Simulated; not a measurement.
In the unnamed program at the PBE level (PAW), LaSi2 in the tetragonal phase (I4_1/amd; La on 4b, Si on 8e) relaxes to a = 4.342 Å, c = 13.853 Å. Against the elements it lies at -0.67 eV/atom, with no fitted shifts.

Electronic character: metallic (no gap).

Measured, for comparison: ΔH_f (eV/atom) -0.59 [room temperature; 298 K; as given in Amanda Wang, Ryan Kingsbury, Matthew McDermott et al., Scientific Reports (2021), doi:10.1038/s41598-021-94550-5] against -0.67. The calculation is for a static lattice.

The first step of the workflow began from a Materials Project structure, measured or hypothetical; the Crystallography Open Database files this formula in space group No. 141, but the cells were not matched. Its standing as an ambient phase is unchecked. Symmetry was held in the PBE relaxation; its stability against distortions is not shown here. The references are the lowest solids computed at this level, not always the standard phases. Scalar-relativistic: spin–orbit coupling is off unless named, which matters more the heavier the elements.

Potentials: the later of the program's two PAW sets.
